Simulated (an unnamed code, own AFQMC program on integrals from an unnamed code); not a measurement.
**CH₃Al (singlet): AFQMC on the coupled-cluster ladder at distance Al1–C2 = 6.426 Å, cc-pVDZ**

How near does AFQMC come to the top of the ladder for CH₃Al (singlet)?

Method: cc-pVDZ, frozen cores; program: unnamed code, Gaussian basis, and an in-house AFQMC program on its integrals; all values are calculated.

Plan: PBE (unrestricted); r2SCAN (unrestricted); PBE0 (unrestricted); B3LYP (unrestricted); wB97M-V (unrestricted); B2PLYP (unrestricted); CCSD(T) on RHF; CCSDT(Q) on RHF; Phaseless AFQMC, CISD trial on RHF; Phaseless AFQMC, single-determinant trial on RHF; UHF; CCSD(T) on UHF; CCSDT(Q) on UHF; Phaseless AFQMC, CISD trial on UHF; Phaseless AFQMC, single-determinant trial on UHF.

1 further run of the same task is left out (it didn't finish).

### Step 1. What is computed

The geometry derives from a PBE0/def2-TZVP stationary point (not a proven minimum). One bond is set to the value named and the two fragments are kept rigid.

5 atoms, charge 0, spin multiplicity 1.

Atoms are counted from 1 here; the program's logs count them from 0.

Bond lengths: Al1–H3 1.583 Å, Al1–H4 1.583 Å, C2–H5 1.084 Å. Angles: H3–Al1–H4 129.7°.

### Step 2. PBE (unrestricted)

Contents of in.yaml:

```yaml
crystal:
  periodic: [false, false, false]
  atoms:
    - {symbol: Al, position_ang: [0.000000, 0.000000, 1.984792]}
    - {symbol: C, position_ang: [0.000000, 0.000000, -4.441208]}
    - {symbol: H, position_ang: [0.000000, 1.432477, 2.657906]}
    - {symbol: H, position_ang: [0.000000, -1.432476, 2.657906]}
    - {symbol: H, position_ang: [0.000000, 0.000000, -5.524897]}
basis:
  gaussian: {orbitals: cc-pVDZ}
magnetization: {spin_polarized: true, initial_magnetization: 0}
hamiltonian: {xc: {name: PBE}}
output: {orbitals: {seedname: orbitals}}
```

Launch:

```
> dft run in.yaml --threads 1 --pin off --events-out ev --progress --plain --max-ram 1382MiB
```

Log:

```text
Functional definition: PBE
  name "PBE"
  cite "Perdew, Burke & Ernzerhof, Phys. Rev. Lett. 77, 3865 (1996) doi:10.1103/PhysRevLett.77.3865"
  parent pbe
  parameter kappa = 0.804
  parameter beta = 0.06672455060314922
  exchange = pbe_x(kappa = kappa, mu = beta*pi^2/3)
  correlation = pbe_c(beta = beta)
607 factors; their error is unknown
mean field evaluation 1: about -7656.8349 eV, gradient 2.8e1 eV
mean field evaluation 2: about -7565.1673 eV, gradient 5.6e1 eV
mean field evaluation 4: about -7582.4403 eV, gradient 3.7e1 eV
mean field evaluation 8: about -7660.5850 eV, gradient 1.5e1 eV
mean field evaluation 16: about -7666.8168 eV, gradient 2.5e0 eV
mean field evaluation 32: about -7668.7761 eV, gradient 2.8e-3 eV
mean field evaluation 64: about -7667.3066 eV, gradient 6.6e0 eV
mean field evaluation 96: about -7662.0903 eV, gradient 1.7e1 eV
mean field evaluation 128: about -7640.1685 eV, gradient 3.8e1 eV
mean field evaluation 160: about -7668.5170 eV, gradient 4.5e0 eV
mean field evaluation 192: about -7667.2225 eV, gradient 5.6e-2 eV
mean field evaluation 224: about -7668.7633 eV, gradient 3.5e-1 eV
mean field evaluation 256: about -7668.4406 eV, gradient 4.9e0 eV
mean field evaluation 288: about -7663.9991 eV, gradient 3.0e0 eV
mean field evaluation 320: about -7633.7281 eV, gradient 3.6e1 eV
mean field -7668.77612110 eV, -281.8223243671 hartree, gradient 7.0e-6 eV, S^2 1.122992; 26 other end points of the search recorded, 0 dependent functions left out
reference -7668.77616888 eV, -281.8223261232 hartree; 11, 11 occupied and 36, 36 virtual orbitals, 607 factors
Total energy: -7668.77616888 eV, -281.8223261232 hartree
```

It took 24 s on 1 thread of Arm Neoverse V2, shared host.

From the report: ⟨S²⟩ of the determinant 1.123 (pure singlet: 0.00). The determinant is far from a pure spin state, so its energy mixes those of several spin states (harmless only where they are near-degenerate, as at dissociation).

### Step 3. r2SCAN (unrestricted)

Edit in.yaml of step 2 so:

```diff
@@ -11,3 +11,2 @@
 magnetization: {spin_polarized: true, initial_magnetization: 0}
-hamiltonian: {xc: {name: PBE}}
-output: {orbitals: {seedname: orbitals}}
+hamiltonian: {xc: {name: r2SCAN}}
```

Same command.

Log (excerpt; [...] marks lines left out):

```text
Functional definition: r2SCAN
  name "r2SCAN"
  cite "Furness, Kaplan, Ning, Perdew & Sun, J. Phys. Chem. Lett. 11, 8208 (2020) doi:10.1021/acs.jpclett.0c02405"
  cite "Furness, Kaplan, Ning, Perdew & Sun, J. Phys. Chem. Lett. 11, 9248 (2020) doi:10.1021/acs.jpclett.0c03077"
  parent r2scan
[...]
607 factors; their error is unknown
[...]
mean field -7672.90200496 eV, -281.9739478026 hartree, gradient 8.3e-6 eV, S^2 1.334950; 15 other end points of the search recorded, 0 dependent functions left out
reference -7672.90202263 eV, -281.9739484520 hartree; 11, 11 occupied and 36, 36 virtual orbitals, 607 factors
Total energy: -7672.90202263 eV, -281.9739484520 hartree
```

It took 50 s on 1 thread of Arm Neoverse V2, shared host.

From the report: ⟨S²⟩ of the determinant 1.335 (pure singlet: 0.00). The determinant is far from a pure spin state, so its energy mixes those of several spin states (harmless only where they are near-degenerate, as at dissociation).

### Step 4. PBE0 (unrestricted)

Edit in.yaml of step 3 so:

```diff
@@ -11,2 +11,3 @@
 magnetization: {spin_polarized: true, initial_magnetization: 0}
-hamiltonian: {xc: {name: r2SCAN}}
+hamiltonian: {xc: {name: PBE0}}
+output: {orbitals: {seedname: orbitals}}
```

The command is unchanged.

Log (excerpt; [...] marks lines left out):

```text
Functional definition: PBE0
  name "PBE0"
  cite "Adamo & Barone, J. Chem. Phys. 110, 6158 (1999) doi:10.1063/1.478522"
  cite "Perdew, Burke & Ernzerhof, Phys. Rev. Lett. 77, 3865 (1996) doi:10.1103/PhysRevLett.77.3865"
  parent pbe
[...]
443 factors; integrals over basis functions are off by at most 1.0e-3 eV
[...]
mean field -7669.82252483 eV, -281.8607789952 hartree, gradient 2.4e-6 eV, S^2 1.170451; 17 other end points of the search recorded, 0 dependent functions left out
reference -7669.82256113 eV, -281.8607803289 hartree; 11, 11 occupied and 36, 36 virtual orbitals, 443 factors
Total energy: -7669.82256113 eV, -281.8607803289 hartree
```

Wall time 17 s (1 thread of Arm Neoverse V2, shared host).

From the report: ⟨S²⟩ of the determinant 1.170 (pure singlet: 0.00). The determinant is far from a pure spin state, so its energy mixes those of several spin states (harmless only where they are near-degenerate, as at dissociation).

### Step 5. B3LYP (unrestricted)

Edit in.yaml of step 4 so:

```diff
@@ -11,3 +11,2 @@
 magnetization: {spin_polarized: true, initial_magnetization: 0}
-hamiltonian: {xc: {name: PBE0}}
-output: {orbitals: {seedname: orbitals}}
+hamiltonian: {xc: {name: B3LYP}}
```

The command is unchanged.

Log (excerpt; [...] marks lines left out):

```text
Functional definition: B3LYP
  name "B3LYP"
  cite "Stephens, Devlin, Chabalowski & Frisch, J. Phys. Chem. 98, 11623 (1994) doi:10.1021/j100096a001"
  cite "Becke, Phys. Rev. A 38, 3098 (1988) doi:10.1103/PhysRevA.38.3098"
  cite "Lee, Yang & Parr, Phys. Rev. B 37, 785 (1988) doi:10.1103/PhysRevB.37.785"
  cite "Vosko, Wilk & Nusair, Can. J. Phys. 58, 1200 (1980) doi:10.1139/p80-159"
[...]
443 factors; integrals over basis functions are off by at most 1.0e-3 eV
[...]
mean field -7675.25915092 eV, -282.0605713189 hartree, gradient 5.1e-6 eV, S^2 1.012129; 18 other end points of the search recorded, 0 dependent functions left out
reference -7675.25943881 eV, -282.0605818985 hartree; 11, 11 occupied and 36, 36 virtual orbitals, 443 factors
Total energy: -7675.25943881 eV, -282.0605818985 hartree
```

Run time: 22 s. Hardware: 1 thread of Arm Neoverse V2, shared host.

From the report: ⟨S²⟩ of the determinant 1.012 (pure singlet: 0.00). The determinant is far from a pure spin state, so its energy mixes those of several spin states (harmless only where they are near-degenerate, as at dissociation).

### Step 6. wB97M-V (unrestricted)

Edit in.yaml of step 5 so:

```diff
@@ -11,2 +11,3 @@
 magnetization: {spin_polarized: true, initial_magnetization: 0}
-hamiltonian: {xc: {name: B3LYP}}
+hamiltonian: {xc: {name: wB97M-V}}
+output: {orbitals: {seedname: orbitals}}
```

Same command.

Log (excerpt; [...] marks lines left out):

```text
Functional definition: wB97M-V
  name "wB97M-V"
  cite "Mardirossian & Head-Gordon, J. Chem. Phys. 144, 214110 (2016) doi:10.1063/1.4952647"
  cite "Becke, J. Chem. Phys. 107, 8554 (1997) doi:10.1063/1.475007"
  cite "Vydrov & Van Voorhis, J. Chem. Phys. 133, 244103 (2010) doi:10.1063/1.3521275"
  # Of w^i u^j: cxij and so on, Table III.
[...]
  gx(w, u) = 1 - cx + cx01*u + cx10*w
  gss(w, u) = css00 + css04*u^4 + css10*w + css20*w^2 + css43*w^4*u^3
  gos(w, u) = cos00 + cos10*w + (cos20 + cos21*u)*w^2 + (cos60 + cos61*u)*w^6
[...]
      + integral(e_c_pw_mod_opposite_spin*gos(b97_w_opposite, b97_u_opposite)) + vv10(b, c)
443 factors; integrals over basis functions are off by at most 1.0e-3 eV
165 factors; integrals over basis functions are off by at most 4.3e-5 eV
[...]
mean field -7673.11204694 eV, -281.9816667030 hartree, gradient 1.3e-6 eV, S^2 1.002219; 10 other end points of the search recorded, 0 dependent functions left out
reference -7673.11209943 eV, -281.9816686318 hartree; 11, 11 occupied and 36, 36 virtual orbitals, 443 factors
Total energy: -7673.11209943 eV, -281.9816686318 hartree
```

It took 38 s on 1 thread of Arm Neoverse V2, shared host.

From the report: ⟨S²⟩ of the determinant 1.002 (pure singlet: 0.00). The determinant is far from a pure spin state, so its energy mixes those of several spin states (harmless only where they are near-degenerate, as at dissociation).

### Step 7. B2PLYP (unrestricted)

Edit in.yaml of step 6 so:

```diff
@@ -11,3 +11,3 @@
 magnetization: {spin_polarized: true, initial_magnetization: 0}
-hamiltonian: {xc: {name: wB97M-V}}
-output: {orbitals: {seedname: orbitals}}
+hamiltonian: {xc: {name: B2PLYP}}
+correlation: {electrons: outside_noble_gas}
```

Launched as before.

Log (excerpt; [...] marks lines left out):

```text
Functional definition: B2PLYP
  name "B2PLYP"
  cite "Grimme, J. Chem. Phys. 124, 034108 (2006) doi:10.1063/1.2148954"
  cite "Becke, Phys. Rev. A 38, 3098 (1988) doi:10.1103/PhysRevA.38.3098"
  cite "Lee, Yang & Parr, Phys. Rev. B 37, 785 (1988) doi:10.1103/PhysRevB.37.785"
[...]
443 factors; integrals over basis functions are off by at most 1.0e-3 eV
[...]
mean field -7668.74775062 eV, -281.8212817714 hartree, gradient 8.0e-11 eV, S^2 1.149067; 11 other end points of the search recorded, 0 dependent functions left out
6 core orbitals not correlated: weight in the atoms' cores, before any rotation towards them, 1.000 or more for the frozen orbitals, at most 0.000 for the correlated occupied ones
reference -7668.74793459 eV, -281.8212885323 hartree; 5, 5 occupied and 36, 36 virtual orbitals, 443 factors
second order -4.47803614 eV of doubles, -0.00000000 eV of singles
Total energy: -7669.95700435 eV, -281.8657210263 hartree
```

Wall time 15 s (1 thread of Arm Neoverse V2, shared host).

From the report: ⟨S²⟩ of the determinant 1.149 (pure singlet: 0.00). The determinant is far from a pure spin state, so its energy mixes those of several spin states (harmless only where they are near-degenerate, as at dissociation).

### Step 8. CCSD(T) on RHF

Edit in.yaml of step 7 so:

```diff
@@ -10,4 +10,3 @@
   gaussian: {orbitals: cc-pVDZ}
-magnetization: {spin_polarized: true, initial_magnetization: 0}
-hamiltonian: {xc: {name: B2PLYP}}
-correlation: {electrons: outside_noble_gas}
+magnetization: {spin_polarized: false}
+correlation: {method: ccsd_t, electrons: outside_noble_gas, hamiltonian_folder: ham}
```

Same command.

Log (excerpt; [...] marks lines left out):

```text
Functional definition: HF
  name "HF"
  cite "Fock, Z. Phys. 61, 126 (1930) doi:10.1007/BF01340294"
  parent pbe
[...]
443 factors; integrals over basis functions are off by at most 1.0e-3 eV
[...]
mean field -7649.66284306 eV, -281.1199243548 hartree, gradient 3.6e-6 eV, S^2 0.000000; 14 other end points of the search recorded, 0 dependent functions left out; unrestricted orbitals would lower it
determinant -7649.66284306 eV, -281.1199243548 hartree, with singles and doubles -7657.80724993 eV, -281.4192257869 hartree
determinant -7649.66183509 eV, -281.1198873124 hartree, with singles and doubles -7657.80654732 eV, -281.4191999661 hartree
determinant -7648.54810774 eV, -281.0789585874 hartree, with singles and doubles -7656.33419470 eV, -281.3650920054 hartree
determinant -7648.52197396 eV, -281.0779981887 hartree, with singles and doubles -7656.31934715 eV, -281.3645463681 hartree
[...]
determinant -7634.50430782 eV, -280.5628584596 hartree, with no singles and doubles
determinant -7649.66284306 eV, -281.1199243548 hartree, with singles and doubles -7658.67190844 eV, -281.4510014009 hartree
determinant -7649.66183509 eV, -281.1198873124 hartree, with singles and doubles -7658.67122576 eV, -281.4509763129 hartree
[...]
unrestricted determinant -7654.53296876 eV, -281.2988981732 hartree, S^2 1.3533
6 core orbitals not correlated: weight in the atoms' cores, before any rotation towards them, 1.000 or more for the frozen orbitals, at most 0.000 for the correlated occupied ones
reference -7649.66284306 eV, -281.1199243548 hartree; 5, 5 occupied and 36, 36 virtual orbitals, 443 factors
second order -8.50954353 eV of doubles, -0.00000000 eV of singles
cycle   1  -5.99215928 eV  change    -1.8e0 eV  update   1.6e-1
[...]
cycle  25  -9.00907654 eV  change   -2.1e-6 eV  update   3.2e-7
perturbative correction -1.09694511 eV, -0.0403119892 hartree
WARN: these amplitudes may be one of several solutions (largest doubles amplitude 0.87, level shift 10.40 eV)
Total energy: -7659.76886471 eV, -281.4913138002 hartree
```

Wall time 3.9 s (1 thread of Arm Neoverse V2, shared host).

From the report: correlation -10.1060 eV; T1 0.045; largest double amplitude 0.87. The report flags that the cluster equations may have other roots.

This run also writes the integrals to the folder ham.

### Step 9. CCSDT(Q) on RHF

Edit in.yaml of step 8 so:

```diff
@@ -11,2 +11,2 @@
 magnetization: {spin_polarized: false}
-correlation: {method: ccsd_t, electrons: outside_noble_gas, hamiltonian_folder: ham}
+correlation: {method: ccsdt_q, electrons: outside_noble_gas}
```

Launched as before.

Log (excerpt; [...] marks lines left out):

```text
Functional definition: HF
  name "HF"
  cite "Fock, Z. Phys. 61, 126 (1930) doi:10.1007/BF01340294"
  parent pbe
[...]
815 factors; integrals over basis functions are off by at most 2.4e-7 eV
[...]
mean field -7649.66287212 eV, -281.1199254226 hartree, gradient 3.3e-6 eV, S^2 0.000000; 14 other end points of the search recorded, 0 dependent functions left out; unrestricted orbitals would lower it
[...]
determinant -7649.66287212 eV, -281.1199254226 hartree, with singles and doubles -7657.80729907 eV, -281.4192275928 hartree
determinant -7649.66186419 eV, -281.1198883821 hartree, with singles and doubles -7657.80659571 eV, -281.4192017447 hartree
determinant -7648.54813189 eV, -281.0789594749 hartree, with singles and doubles -7656.33423452 eV, -281.3650934688 hartree
determinant -7648.52199651 eV, -281.0779990174 hartree, with singles and doubles -7656.31938892 eV, -281.3645479031 hartree
[...]
determinant -7634.50434194 eV, -280.5628597134 hartree, with no singles and doubles
determinant -7649.66287212 eV, -281.1199254226 hartree, with singles and doubles -7658.67196384 eV, -281.4510034367 hartree
determinant -7649.66186419 eV, -281.1198883821 hartree, with singles and doubles -7658.67127682 eV, -281.4509781894 hartree
[...]
unrestricted determinant -7654.53301001 eV, -281.2988996891 hartree, S^2 1.3533
6 core orbitals not correlated: weight in the atoms' cores, before any rotation towards them, 1.000 or more for the frozen orbitals, at most 0.000 for the correlated occupied ones
reference -7649.66287212 eV, -281.1199254226 hartree; 5, 5 occupied and 36, 36 virtual orbitals, 815 factors
second order -8.50962996 eV of doubles, -0.00000000 eV of singles
cycle   1  -5.99219740 eV  change    -1.8e0 eV  update   1.7e-1
[...]
cycle  32  -9.74668694 eV  change   -2.9e-7 eV  update   2.9e-7
perturbative correction -0.04478667 eV, -0.0016458797 hartree
WARN: these amplitudes may be one of several solutions (largest doubles amplitude 1.01, level shift 10.40 eV)
Total energy: -7659.45434572 eV, -281.4797554407 hartree
```

Run time: 17 s. Hardware: 1 thread of Arm Neoverse V2, shared host; peak memory 0.25 GiB.

From the report: correlation -9.7915 eV; T1 0.050; largest double amplitude 1.01. The report flags that the cluster equations may have other roots.

### Step 10. Phaseless AFQMC, CISD trial on RHF

It reads the integrals that the CCSD(T) run on this determinant wrote.

Launch:

```
> afqmc ham --method phaseless --trial cisd --walkers 60 --populations 1 --least-time 40 --time-step 0.005 --steps-per-block 50 --equilibration-blocks 40 --max-blocks 300 --target-error 0.00076 --factor-cut 1e-05 --seed 1347 --release-times 0.24,0.51,0.99,1.62,2.4 --release-step 0.03 --release-every 4 --taylor-order 6
```

Log:

```text
orbitals 41  electrons 5 5  factors 277 of 443
reference energy -281.11992435 Eh
CCSD correlation -0.33107660 Eh in 18 cycles, weight of the determinant in the CISD state 0.5183
energy of the start -281.451001 Eh
 block  time / (1/Eh)  mean weight  energy / Eh
     1     0.250  0.9996  -281.443789
     2     0.500  1.0006  -281.441803
     3     0.750  0.9999  -281.441483
     4     1.000  0.9999  -281.444493
     5     1.250  1.0002  -281.447986
     6     1.500  1.0004  -281.449330
     7     1.750  0.9995  -281.456982
     8     2.000  0.9992  -281.458516
     9     2.250  0.9998  -281.461159
    10     2.500  0.9986  -281.471405
    17     4.250  0.9984  -281.458365
    25     6.250  1.0012  -281.458703
    33     8.250  1.0000  -281.460824
    41    10.250  0.9995  -281.489867
    49    12.250  0.9995  -281.486216
    57    14.250  1.0020  -281.448139
    65    16.250  1.0000  -281.455766
    73    18.250  1.0022  -281.463805
    81    20.250  1.0003  -281.455639
    89    22.250  0.9985  -281.441179
    97    24.250  0.9994  -281.479687
   105    26.250  0.9993  -281.462848
   113    28.250  1.0014  -281.463854
   121    30.250  1.0006  -281.463867
   129    32.250  1.0022  -281.458906
   137    34.250  1.0000  -281.453692
   145    36.250  0.9999  -281.478892
   153    38.250  0.9993  -281.450594
   161    40.250  0.9996  -281.475490
   169    42.250  0.9998  -281.473781
   177    44.250  1.0007  -281.468622
   185    46.250  0.9985  -281.483960
   193    48.250  1.0013  -281.450205
   201    50.250  1.0008  -281.473090
   209    52.250  0.9987  -281.451689
   217    54.250  1.0009  -281.488335
   225    56.250  1.0021  -281.471575
   233    58.250  0.9981  -281.474175
   241    60.250  1.0002  -281.458916
   249    62.250  1.0012  -281.455736
   257    64.250  0.9986  -281.439217
   265    66.250  0.9994  -281.459935
   273    68.250  0.9983  -281.489279
   281    70.250  1.0007  -281.449020
   289    72.250  1.0010  -281.456604
   297    74.250  1.0003  -281.471434
   305    76.250  1.0018  -281.449542
   313    78.250  1.0006  -281.460372
   321    80.250  0.9996  -281.458072
   329    82.250  0.9979  -281.458299
   337    84.250  1.0019  -281.478439
blocks merged  error / Eh  count
     1  0.000907  300
     2  0.001068  150
     4  0.001220  75
     8  0.001374  37
    16  0.001502  18
    32  0.001724  9
released: time / (1/Eh)  energy / Eh  error  mean overlap
  0.24  -281.466406  0.002070  1.0039
  0.51  -281.469169  0.002304  1.0044
  0.99  -281.473362  0.002495  0.9895
  1.62  -281.476752  0.003167  1.0095
  2.40  -281.479631  0.004306  0.9999
energy -281.468313 +/- 0.001502 Eh
```

Hardware: 1 thread of Arm Neoverse V2, shared host.

Energy -7659.1430 ± 0.0409 eV. Caveats: constraint bias not in the error; error above the target; other roots.

### Step 11. Phaseless AFQMC, single-determinant trial on RHF

It reads the integrals that the CCSD(T) run on this determinant wrote.

Launch:

```
> afqmc ham --method phaseless --trial hf --walkers 120 --populations 1 --least-time 40 --time-step 0.005 --steps-per-block 20 --equilibration-blocks 160 --max-blocks 600 --target-error 0.00228 --factor-cut 1e-05 --seed 7038 --taylor-order 6
```

Log:

```text
orbitals 41  electrons 5 5  factors 277 of 443
reference energy -281.11992435 Eh
CCSD correlation -0.33107660 Eh in 18 cycles, weight of the determinant in the CISD state 0.5183
energy of the start -281.119924 Eh
 block  time / (1/Eh)  mean weight  energy / Eh
     1     0.100  1.0010  -281.158915
     2     0.200  0.9992  -281.190091
     3     0.300  1.0020  -281.213013
     4     0.400  1.0006  -281.233668
     5     0.500  1.0021  -281.250617
     6     0.600  0.9999  -281.260283
     7     0.700  1.0032  -281.272516
     8     0.800  0.9995  -281.283956
     9     0.900  0.9997  -281.293909
    10     1.000  1.0019  -281.298344
    20     2.000  1.0008  -281.353585
    39     3.900  0.9987  -281.339789
    58     5.800  1.0016  -281.533746
    77     7.700  0.9982  -281.397004
    96     9.600  1.0012  -281.358970
   115    11.500  1.0011  -281.402587
   134    13.400  0.9987  -281.375831
   153    15.300  0.9987  -281.377984
   172    17.200  0.9988  -281.378891
   191    19.100  1.0011  -281.417834
   210    21.000  1.0011  -281.413208
   229    22.900  0.9994  -281.376451
   248    24.800  1.0013  -281.387663
   267    26.700  1.0002  -281.384063
   286    28.600  1.0015  -281.402530
   305    30.500  1.0016  -281.366231
   324    32.400  1.0000  -281.366230
   343    34.300  1.0028  -281.394873
   362    36.200  0.9997  -281.435534
   381    38.100  1.0011  -281.376683
   400    40.000  0.9979  -281.428977
   419    41.900  1.0017  -281.366983
   438    43.800  1.0037  -281.413114
   457    45.700  0.9986  -281.465345
   476    47.600  1.0018  -281.408796
   495    49.500  0.9986  -281.486399
   514    51.400  1.0001  -281.405701
   533    53.300  0.9989  -281.391388
   552    55.200  0.9998  -281.363875
   571    57.100  1.0002  -281.366963
   590    59.000  1.0011  -281.379866
   609    60.900  1.0000  -281.551197
   628    62.800  1.0010  -281.406358
   647    64.700  1.0014  -281.408366
   666    66.600  1.0011  -281.393502
   685    68.500  1.0010  -281.449270
   704    70.400  0.9999  -281.383817
   723    72.300  0.9986  -281.385387
   742    74.200  1.0012  -281.362749
blocks merged  error / Eh  count
     1  0.001470  600
     2  0.001904  300
     4  0.002494  150
     8  0.003127  75
    16  0.003906  37
    32  0.004809  18
    64  0.005065  9
energy -281.399055 +/- 0.004809 Eh
```

Hardware: 1 thread of Arm Neoverse V2, shared host.

Energy -7657.2584 ± 0.1309 eV. Caveats: constraint bias not in the error; error above the target; other roots.

(Continued in part 2 of 2.)
